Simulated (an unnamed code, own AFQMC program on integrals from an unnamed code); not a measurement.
**AlBPH+ (doublet): AFQMC on the coupled-cluster ladder, cc-pVDZ**

Aim: compute AlBPH+ (doublet) with auxiliary-field quantum Monte Carlo on the same integrals as coupled cluster, and set the energies side by side.

Computed with the unnamed code, Gaussian basis, and an in-house AFQMC program on its integrals; all values are calculated. Level: cc-pVDZ, frozen cores.

To be run: PBE (unrestricted); r2SCAN (unrestricted); PBE0 (unrestricted); B3LYP (unrestricted); wB97M-V (unrestricted); B2PLYP (unrestricted); CCSD(T) on UHF; CCSDT(Q) on UHF; CCSD(T) on UHF; Phaseless AFQMC, CISD trial on UHF; Phaseless AFQMC, single-determinant trial on UHF; Free-projection AFQMC, CISD trial on UHF; CCSD(T) on ROHF; CCSDT(Q) on ROHF; Phaseless AFQMC, CISD trial on ROHF; Phaseless AFQMC, single-determinant trial on ROHF; Free-projection AFQMC, CISD trial on ROHF.

## Step 1: The geometry

The geometry is a PBE0/def2-TZVP stationary point (not a proven minimum) of the parent state, kept for this charge and spin.

4 atoms, charge 1, spin multiplicity 2.

Atoms are counted from 1 here; the program's logs count them from 0.

Bond lengths: Al1–P2 2.410 Å, P2–B3 1.903 Å, P2–H4 1.417 Å. Angles: Al1–P2–B3 153.5°, Al1–P2–H4 109.6°, B3–P2–H4 96.9°.

## Step 2: PBE (unrestricted)

File in.yaml:

```yaml
crystal:
  periodic: [false, false, false]
  atoms:
    - {symbol: Al, position_ang: [0.000000, -0.095312, 1.749815]}
    - {symbol: P, position_ang: [0.000000, 0.189551, -0.643168]}
    - {symbol: B, position_ang: [0.000000, -0.451689, -2.435182]}
    - {symbol: H, position_ang: [0.000000, 1.571307, -0.957031]}
basis:
  gaussian: {orbitals: cc-pVDZ}
total_charge: 1
magnetization: {spin_polarized: true, initial_magnetization: 1}
hamiltonian: {xc: {name: PBE}}
output: {orbitals: {seedname: orbitals}}
```

The run is started by

```sh
> dft run in.yaml --threads 1 --pin off --events-out ev --progress --plain --max-ram 1843MiB
```

The program printed:

```text
Functional definition: PBE
  name "PBE"
  cite "Perdew, Burke & Ernzerhof, Phys. Rev. Lett. 77, 3865 (1996) doi:10.1103/PhysRevLett.77.3865"
  parent pbe
  parameter kappa = 0.804
  parameter beta = 0.06672455060314922
  exchange = pbe_x(kappa = kappa, mu = beta*pi^2/3)
  correlation = pbe_c(beta = beta)
727 factors; their error is unknown
mean field evaluation 1: about -16545.3604 eV, gradient 3.2e1 eV
mean field evaluation 2: about -16398.5314 eV, gradient 9.7e1 eV
mean field evaluation 4: about -16556.5474 eV, gradient 1.0e1 eV
mean field evaluation 8: about -16557.7684 eV, gradient 1.6e-1 eV
mean field evaluation 16: about -16557.7294 eV, gradient 8.8e-4 eV
mean field evaluation 32: about -16557.7294 eV, gradient 8.1e-6 eV
mean field -16557.72936597 eV, -608.4853309672 hartree, gradient 3.4e-5 eV, S^2 0.768239; 4 other end points of the search recorded, 0 dependent functions left out
reference -16557.72940278 eV, -608.4853323202 hartree; 17, 16 occupied and 38, 39 virtual orbitals, 727 factors
Total energy: -16557.72940278 eV, -608.4853323202 hartree
```

It took 4.8 s on 1 thread of Arm Neoverse V1, shared host; peak memory 0.3 GiB.

From the report: ⟨S²⟩ of the determinant 0.768 (pure doublet: 0.75).

## Step 3: r2SCAN (unrestricted)

in.yaml: that of step 2 with these lines changed.

```diff
@@ -11,3 +11,2 @@
 magnetization: {spin_polarized: true, initial_magnetization: 1}
-hamiltonian: {xc: {name: PBE}}
-output: {orbitals: {seedname: orbitals}}
+hamiltonian: {xc: {name: r2SCAN}}
```

The command is unchanged.

The program printed:

```text
Functional definition: r2SCAN
  name "r2SCAN"
  cite "Furness, Kaplan, Ning, Perdew & Sun, J. Phys. Chem. Lett. 11, 8208 (2020) doi:10.1021/acs.jpclett.0c02405"
  cite "Furness, Kaplan, Ning, Perdew & Sun, J. Phys. Chem. Lett. 11, 9248 (2020) doi:10.1021/acs.jpclett.0c03077"
  parent r2scan
  parameter k0 = 0.174
  parameter k1 = 0.065
  parameter a1 = 4.9479
  exchange = r2scan_x(k0 = k0, k1 = k1, a1 = a1)
  correlation = r2scan_c
727 factors; their error is unknown
mean field evaluation 1: about -16554.5823 eV, gradient 2.9e1 eV
mean field evaluation 2: about -16436.9313 eV, gradient 9.3e1 eV
mean field evaluation 4: about -16563.5146 eV, gradient 1.0e1 eV
mean field evaluation 8: about -16564.7846 eV, gradient 1.8e-1 eV
mean field evaluation 16: about -16564.7449 eV, gradient 3.0e-3 eV
mean field evaluation 32: about -16564.5018 eV, gradient 1.7e0 eV
mean field -16564.74494318 eV, -608.7431486743 hartree, gradient 6.9e-5 eV, S^2 0.799516; 4 other end points of the search recorded, 0 dependent functions left out
reference -16564.74495653 eV, -608.7431491652 hartree; 17, 16 occupied and 38, 39 virtual orbitals, 727 factors
Total energy: -16564.74495653 eV, -608.7431491652 hartree
```

Run time: 6.5 s. Hardware: 1 thread of Arm Neoverse V1, shared host; peak memory 0.3 GiB.

From the report: ⟨S²⟩ of the determinant 0.800 (pure doublet: 0.75).

## Step 4: PBE0 (unrestricted)

in.yaml: that of step 3 with these lines changed.

```diff
@@ -11,2 +11,3 @@
 magnetization: {spin_polarized: true, initial_magnetization: 1}
-hamiltonian: {xc: {name: r2SCAN}}
+hamiltonian: {xc: {name: PBE0}}
+output: {orbitals: {seedname: orbitals}}
```

The command is unchanged.

The program printed, shortened:

```text
Functional definition: PBE0
  name "PBE0"
  cite "Adamo & Barone, J. Chem. Phys. 110, 6158 (1999) doi:10.1063/1.478522"
  cite "Perdew, Burke & Ernzerhof, Phys. Rev. Lett. 77, 3865 (1996) doi:10.1103/PhysRevLett.77.3865"
  parent pbe
[...]
551 factors; integrals over basis functions are off by at most 1.3e-3 eV
[...]
mean field -16559.09792100 eV, -608.5356244371 hartree, gradient 5.7e-5 eV, S^2 0.782720; 2 other end points of the search recorded, 0 dependent functions left out
reference -16559.09794865 eV, -608.5356254531 hartree; 17, 16 occupied and 38, 39 virtual orbitals, 551 factors
Total energy: -16559.09794865 eV, -608.5356254531 hartree
```

Wall time 3.4 s (1 thread of Arm Neoverse V1, shared host); peak memory 0.3 GiB.

From the report: ⟨S²⟩ of the determinant 0.783 (pure doublet: 0.75).

## Step 5: B3LYP (unrestricted)

in.yaml: that of step 4 with these lines changed.

```diff
@@ -11,3 +11,2 @@
 magnetization: {spin_polarized: true, initial_magnetization: 1}
-hamiltonian: {xc: {name: PBE0}}
-output: {orbitals: {seedname: orbitals}}
+hamiltonian: {xc: {name: B3LYP}}
```

Same command.

The program printed, shortened:

```text
Functional definition: B3LYP
  name "B3LYP"
  cite "Stephens, Devlin, Chabalowski & Frisch, J. Phys. Chem. 98, 11623 (1994) doi:10.1021/j100096a001"
  cite "Becke, Phys. Rev. A 38, 3098 (1988) doi:10.1103/PhysRevA.38.3098"
  cite "Lee, Yang & Parr, Phys. Rev. B 37, 785 (1988) doi:10.1103/PhysRevB.37.785"
  cite "Vosko, Wilk & Nusair, Can. J. Phys. 58, 1200 (1980) doi:10.1139/p80-159"
[...]
551 factors; integrals over basis functions are off by at most 1.3e-3 eV
[...]
mean field -16567.88723604 eV, -608.8586258072 hartree, gradient 2.3e-5 eV, S^2 0.770455; 3 other end points of the search recorded, 0 dependent functions left out
reference -16567.88746792 eV, -608.8586343284 hartree; 17, 16 occupied and 38, 39 virtual orbitals, 551 factors
Total energy: -16567.88746792 eV, -608.8586343284 hartree
```

It took 3.4 s on 1 thread of Arm Neoverse V1, shared host; peak memory 0.3 GiB.

From the report: ⟨S²⟩ of the determinant 0.770 (pure doublet: 0.75).

## Step 6: wB97M-V (unrestricted)

in.yaml: that of step 5 with these lines changed.

```diff
@@ -11,2 +11,3 @@
 magnetization: {spin_polarized: true, initial_magnetization: 1}
-hamiltonian: {xc: {name: B3LYP}}
+hamiltonian: {xc: {name: wB97M-V}}
+output: {orbitals: {seedname: orbitals}}
```

Same command.

The program printed, shortened:

```text
Functional definition: wB97M-V
  name "wB97M-V"
  cite "Mardirossian & Head-Gordon, J. Chem. Phys. 144, 214110 (2016) doi:10.1063/1.4952647"
  cite "Becke, J. Chem. Phys. 107, 8554 (1997) doi:10.1063/1.475007"
  cite "Vydrov & Van Voorhis, J. Chem. Phys. 133, 244103 (2010) doi:10.1063/1.3521275"
  # Of w^i u^j: cxij and so on, Table III.
[...]
  gx(w, u) = 1 - cx + cx01*u + cx10*w
  gss(w, u) = css00 + css04*u^4 + css10*w + css20*w^2 + css43*w^4*u^3
  gos(w, u) = cos00 + cos10*w + (cos20 + cos21*u)*w^2 + (cos60 + cos61*u)*w^6
[...]
      + integral(e_c_pw_mod_opposite_spin*gos(b97_w_opposite, b97_u_opposite)) + vv10(b, c)
551 factors; integrals over basis functions are off by at most 1.3e-3 eV
183 factors; integrals over basis functions are off by at most 1.9e-5 eV
[...]
mean field -16565.46385621 eV, -608.7695682411 hartree, gradient 6.1e-5 eV, S^2 0.770571; 3 other end points of the search recorded, 0 dependent functions left out
reference -16565.46389684 eV, -608.7695697342 hartree; 17, 16 occupied and 38, 39 virtual orbitals, 551 factors
Total energy: -16565.46389684 eV, -608.7695697342 hartree
```

Wall time 15 s (1 thread of Arm Neoverse V1, shared host); peak memory 0.3 GiB.

From the report: ⟨S²⟩ of the determinant 0.771 (pure doublet: 0.75).

## Step 7: B2PLYP (unrestricted)

in.yaml: that of step 6 with these lines changed.

```diff
@@ -11,3 +11,3 @@
 magnetization: {spin_polarized: true, initial_magnetization: 1}
-hamiltonian: {xc: {name: wB97M-V}}
-output: {orbitals: {seedname: orbitals}}
+hamiltonian: {xc: {name: B2PLYP}}
+correlation: {electrons: outside_noble_gas}
```

The command is unchanged.

The program printed, shortened:

```text
Functional definition: B2PLYP
  name "B2PLYP"
  cite "Grimme, J. Chem. Phys. 124, 034108 (2006) doi:10.1063/1.2148954"
  cite "Becke, Phys. Rev. A 38, 3098 (1988) doi:10.1103/PhysRevA.38.3098"
  cite "Lee, Yang & Parr, Phys. Rev. B 37, 785 (1988) doi:10.1103/PhysRevB.37.785"
[...]
551 factors; integrals over basis functions are off by at most 1.3e-3 eV
[...]
mean field -16557.18840675 eV, -608.4654510826 hartree, gradient 5.1e-6 eV, S^2 0.796547; 7 other end points of the search recorded, 0 dependent functions left out
11 core orbitals not correlated: weight in the atoms' cores, before any rotation towards them, 1.000 or more for the frozen orbitals, at most 0.000 for the correlated occupied ones
reference -16557.18855371 eV, -608.4654564835 hartree; 6, 5 occupied and 38, 39 virtual orbitals, 551 factors
second order -7.40245155 eV of doubles, -0.00000000 eV of singles
Total energy: -16559.18721563 eV, -608.5389059543 hartree
```

Run time: 7.5 s. Hardware: 1 thread of Arm Neoverse V1, shared host; peak memory 0.3 GiB.

From the report: ⟨S²⟩ of the determinant 0.797 (pure doublet: 0.75).

## Step 8: CCSD(T) on UHF

in.yaml: that of step 7 with these lines changed.

```diff
@@ -11,3 +11,2 @@
 magnetization: {spin_polarized: true, initial_magnetization: 1}
-hamiltonian: {xc: {name: B2PLYP}}
-correlation: {electrons: outside_noble_gas}
+correlation: {method: ccsd_t, electrons: outside_noble_gas, hamiltonian_folder: ham}
```

Same command.

The program printed, shortened:

```text
Functional definition: HF
  name "HF"
  cite "Fock, Z. Phys. 61, 126 (1930) doi:10.1007/BF01340294"
  parent pbe
[...]
551 factors; integrals over basis functions are off by at most 1.3e-3 eV
[...]
mean field -16532.37646252 eV, -607.5536289503 hartree, gradient 3.2e-6 eV, S^2 1.139785; 30 other end points of the search recorded, 0 dependent functions left out
determinant -16532.37646252 eV, -607.5536289503 hartree, with singles and doubles -16538.88342229 eV, -607.7927553115 hartree
determinant -16531.75477303 eV, -607.5307822831 hartree, with singles and doubles -16537.89542906 eV, -607.7564472296 hartree
determinant -16531.71917630 eV, -607.5294741274 hartree, with singles and doubles -16537.89187058 eV, -607.7563164582 hartree
determinant -16531.44254135 eV, -607.5193079803 hartree, with singles and doubles -16538.05762668 eV, -607.7624078826 hartree
[...]
determinant -16529.13946877 eV, -607.4346716243 hartree, with singles and doubles -16535.22074722 eV, -607.6581544850 hartree
determinant -16529.12557282 eV, -607.4341609576 hartree, with singles and doubles -16535.47031722 eV, -607.6673260136 hartree
determinant -16528.95661126 eV, -607.4279517346 hartree, with singles and doubles -16535.79239229 eV, -607.6791620541 hartree
11 core orbitals not correlated: weight in the atoms' cores, before any rotation towards them, 1.000 or more for the frozen orbitals, at most 0.000 for the correlated occupied ones
reference -16532.37646252 eV, -607.5536289503 hartree; 6, 5 occupied and 38, 39 virtual orbitals, 551 factors
second order -5.13703751 eV of doubles, -0.00000000 eV of singles
cycle   1  -6.50919284 eV  change   -2.2e-3 eV  update   7.5e-3
[...]
cycle  12  -6.52764123 eV  change    3.0e-6 eV  update   6.8e-6
perturbative correction -0.33919377 eV, -0.0124651413 hartree
Total energy: -16539.24329753 eV, -607.8059804824 hartree
```

Wall time 22 s (1 thread of Arm Neoverse V1, shared host); peak memory 0.3 GiB.

From the report: ⟨S²⟩ of the determinant 1.140 (pure doublet: 0.75); correlation -6.8668 eV; T1 0.071; largest double amplitude 0.09.

This run also writes the integrals to the folder ham.

## Step 9: CCSDT(Q) on UHF

in.yaml: that of step 8 with these lines changed.

```diff
@@ -11,2 +11,2 @@
 magnetization: {spin_polarized: true, initial_magnetization: 1}
-correlation: {method: ccsd_t, electrons: outside_noble_gas, hamiltonian_folder: ham}
+correlation: {method: ccsdt_q, electrons: outside_noble_gas}
```

Launched as before.

The program printed, shortened:

```text
Functional definition: HF
  name "HF"
  cite "Fock, Z. Phys. 61, 126 (1930) doi:10.1007/BF01340294"
  parent pbe
[...]
1047 factors; integrals over basis functions are off by at most 2.0e-7 eV
[...]
mean field -16532.37649296 eV, -607.5536300691 hartree, gradient 3.1e-6 eV, S^2 1.139797; 30 other end points of the search recorded, 0 dependent functions left out
determinant -16532.37649296 eV, -607.5536300691 hartree, with singles and doubles -16538.88345249 eV, -607.7927564212 hartree
determinant -16531.75480105 eV, -607.5307833126 hartree, with singles and doubles -16537.89545794 eV, -607.7564482913 hartree
determinant -16531.71920419 eV, -607.5294751523 hartree, with singles and doubles -16537.89190005 eV, -607.7563175411 hartree
determinant -16531.44256598 eV, -607.5193088856 hartree, with singles and doubles -16538.05765845 eV, -607.7624090499 hartree
[...]
determinant -16529.13951591 eV, -607.4346733564 hartree, with singles and doubles -16535.22068939 eV, -607.6581523600 hartree
determinant -16529.12561728 eV, -607.4341625913 hartree, with singles and doubles -16535.47034996 eV, -607.6673272168 hartree
determinant -16528.95664434 eV, -607.4279529501 hartree, with singles and doubles -16535.79242649 eV, -607.6791633107 hartree
11 core orbitals not correlated: weight in the atoms' cores, before any rotation towards them, 1.000 or more for the frozen orbitals, at most 0.000 for the correlated occupied ones
reference -16532.37649296 eV, -607.5536300691 hartree; 6, 5 occupied and 38, 39 virtual orbitals, 1047 factors
second order -5.13705755 eV of doubles, -0.00000000 eV of singles
cycle   1  -5.84604664 eV  change   -7.1e-1 eV  update   1.3e-1
[...]
cycle  29  -6.95926946 eV  change   -5.3e-7 eV  update   9.1e-7
perturbative correction -0.04339947 eV, -0.0015949010 hartree
Total energy: -16539.37916189 eV, -607.8109734056 hartree
```

Run time: 79 s. Hardware: 1 thread of Arm Neoverse V1, shared host; peak memory 0.48 GiB.

From the report: ⟨S²⟩ of the determinant 1.140 (pure doublet: 0.75); correlation -7.0027 eV; T1 0.084; largest double amplitude 0.11.

## Step 10: CCSD(T) on UHF

in.yaml: that of step 9 with these lines changed.

```diff
@@ -8,5 +8,5 @@
 basis:
-  gaussian: {orbitals: cc-pVDZ}
+  gaussian: {orbitals: def2-TZVPP}
 total_charge: 1
 magnetization: {spin_polarized: true, initial_magnetization: 1}
-correlation: {method: ccsdt_q, electrons: outside_noble_gas}
+correlation: {method: ccsd_t, electrons: outside_noble_gas}
```

Launched as before.

The program printed, shortened:

```text
Functional definition: HF
  name "HF"
  cite "Fock, Z. Phys. 61, 126 (1930) doi:10.1007/BF01340294"
  parent pbe
[...]
779 factors; integrals over basis functions are off by at most 9.1e-4 eV
[...]
mean field -16532.80391760 eV, -607.5693376348 hartree, gradient 4.2e-6 eV, S^2 1.203567; 28 other end points of the search recorded, 0 dependent functions left out
determinant -16532.80391760 eV, -607.5693376348 hartree, with singles and doubles -16540.48831871 eV, -607.8517341671 hartree
determinant -16532.17901074 eV, -607.5463727313 hartree, with singles and doubles -16539.48002833 eV, -607.8146801791 hartree
determinant -16532.13878238 eV, -607.5448943664 hartree, with singles and doubles -16539.47365708 eV, -607.8144460399 hartree
determinant -16531.83489435 eV, -607.5337266871 hartree, with singles and doubles -16539.68154611 eV, -607.8220858206 hartree
[...]
determinant -16529.65557968 eV, -607.4536383502 hartree, with singles and doubles -16536.86092960 eV, -607.7184300758 hartree
determinant -16529.62803739 eV, -607.4526261898 hartree, with singles and doubles -16537.13493063 eV, -607.7284994281 hartree
determinant -16529.42627408 eV, -607.4452115249 hartree, with singles and doubles -16537.45336307 eV, -607.7402016043 hartree
11 core orbitals not correlated: weight in the atoms' cores, before any rotation towards them, 1.000 or more for the frozen orbitals, at most 0.000 for the correlated occupied ones
reference -16532.80391760 eV, -607.5693376348 hartree; 6, 5 occupied and 112, 113 virtual orbitals, 779 factors
second order -6.21217028 eV of doubles, -0.00000000 eV of singles
cycle   1  -7.55670885 eV  change   -3.4e-1 eV  update   2.8e-2
[...]
cycle  13  -7.61190666 eV  change    2.4e-6 eV  update   9.8e-6
perturbative correction -0.48191666 eV, -0.0177101105 hartree
Total energy: -16540.89774091 eV, -607.8667801554 hartree
```

Run time: 1.8 min. Hardware: 1 thread of Arm Neoverse V1, shared host; peak memory 0.8 GiB.

From the report: ⟨S²⟩ of the determinant 1.204 (pure doublet: 0.75); correlation -8.0938 eV; T1 0.078; largest double amplitude 0.08.

## Step 11: Phaseless AFQMC, CISD trial on UHF

It reads the integrals that the CCSD(T) run on this determinant wrote.

The run is started by

```sh
> afqmc ham --method phaseless --trial cisd --walkers 60 --populations 1 --least-time 40 --time-step 0.005 --steps-per-block 50 --equilibration-blocks 28 --max-blocks 300 --target-error 0.0004 --factor-cut 1e-05 --start spin_pure --seed 7790 --release-times 0.24,0.51,0.99,1.62,2.4 --release-step 0.03 --release-every 4 --taylor-order 6
```

The program printed:

```text
orbitals 44  electrons 6 5  factors 333 of 551
reference energy -607.55362895 Eh
CCSD correlation -0.23988584 Eh in 18 cycles, weight of the determinant in the CISD state 0.7355
energy of the start -607.770169 Eh
 block  time / (1/Eh)  mean weight  energy / Eh
     1     0.250  1.0013  -607.775918
     2     0.500  0.9992  -607.781133
     3     0.750  0.9990  -607.788024
     4     1.000  1.0010  -607.792549
     5     1.250  0.9996  -607.793715
     6     1.500  0.9995  -607.794683
     7     1.750  1.0007  -607.794756
     8     2.000  0.9992  -607.799459
     9     2.250  0.9982  -607.800602
    10     2.500  0.9994  -607.807837
    17     4.250  0.9991  -607.806549
    25     6.250  0.9996  -607.802200
    33     8.250  1.0006  -607.814450
    41    10.250  1.0000  -607.821370
    49    12.250  0.9963  -607.811276
    57    14.250  0.9999  -607.803247
    65    16.250  1.0005  -607.804449
    73    18.250  0.9987  -607.818979
    81    20.250  0.9997  -607.812586
    89    22.250  1.0011  -607.809851
    97    24.250  1.0001  -607.805170
   105    26.250  1.0019  -607.822517
   113    28.250  1.0005  -607.808028
   121    30.250  0.9995  -607.816794
   129    32.250  0.9996  -607.801766
   137    34.250  0.9988  -607.804064
   145    36.250  1.0009  -607.818270
   153    38.250  1.0003  -607.806913
   161    40.250  0.9983  -607.806131
   169    42.250  0.9970  -607.817850
   177    44.250  0.9992  -607.820024
   185    46.250  0.9993  -607.805229
   193    48.250  0.9989  -607.816126
   201    50.250  0.9982  -607.799232
   209    52.250  0.9989  -607.805741
   217    54.250  1.0001  -607.797486
   225    56.250  1.0012  -607.818840
   233    58.250  0.9999  -607.803549
   241    60.250  0.9998  -607.808468
   249    62.250  1.0017  -607.813842
   257    64.250  0.9952  -607.834954
   265    66.250  1.0001  -607.813135
   273    68.250  0.9998  -607.816254
   281    70.250  1.0008  -607.806114
   289    72.250  1.0006  -607.807188
   297    74.250  0.9996  -607.817605
   305    76.250  0.9979  -607.810597
   313    78.250  0.9996  -607.813955
   321    80.250  1.0024  -607.813239
blocks merged  error / Eh  count
     1  0.000432  300
     2  0.000559  150
     4  0.000678  75
     8  0.000815  37
    16  0.000913  18
    32  0.000802  9
released: time / (1/Eh)  energy / Eh  error  mean overlap
  0.24  -607.809966  0.000861  0.9989
  0.51  -607.810743  0.000866  0.9889
  0.99  -607.810380  0.000854  0.9926
  1.62  -607.808996  0.001117  1.0151
  2.40  -607.808481  0.001556  1.0406
energy -607.810173 +/- 0.000913 Eh
```

Energy -16539.3574 ± 0.0248 eV. Caveats: constraint bias not in the error; error above the target.

[end of part 1 of 2]
